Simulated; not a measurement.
System: chalcopyrite CuGaS2. Method: BLYP (plane waves, PAW).

Numerical settings: plane-wave cutoff 520 eV, 10×10×10 k mesh, Fermi–Dirac smearing 0.01 eV, no spin polarisation, scalar-relativistic PAW data made under PBE.

Shape and atoms are relaxed at each volume.

The direct gap at Γ against volume; x = 100 ln(V/20.382 Å³). One gap is withheld.

```
V (Å³/atom)      x  gap (eV)
-----------  -----  --------
19.567       -4.08         ?
19.974       -2.02     0.452
20.382        0.00     0.361
20.790        1.98     0.275
21.197        3.92     0.194
```

Q: Fit a straight line to the rows shown, give the volume deformation potential and predict the withheld gap.

A: Means of the 4 rows: x̄ = 0.970, ȳ = 0.3205 eV. Σ(x − x̄)(y − ȳ) = -0.8516 and Σ(x − x̄)² = 19.604, so the slope is -0.0434 eV per unit of x, and dE_g/d ln V = -4.3 eV. At x = -4.08: 0.3205 + (-0.0434) × (-4.08 − (0.970)) = 0.540 eV. The run gives 0.550 eV, 0.010 eV above the line, as the curve bends the same way over all rows.

Measured, for comparison: band gap 2.5 eV (temperature not stated, no zero-point or thermal correction, direct or pseudo-direct at Γ; as tabulated in Ghosh et al. (2024), arXiv:2401.16805).

Spin–orbit coupling is not included.

Note: the bulk modulus comes from volumes at which shape and atoms were relaxed.
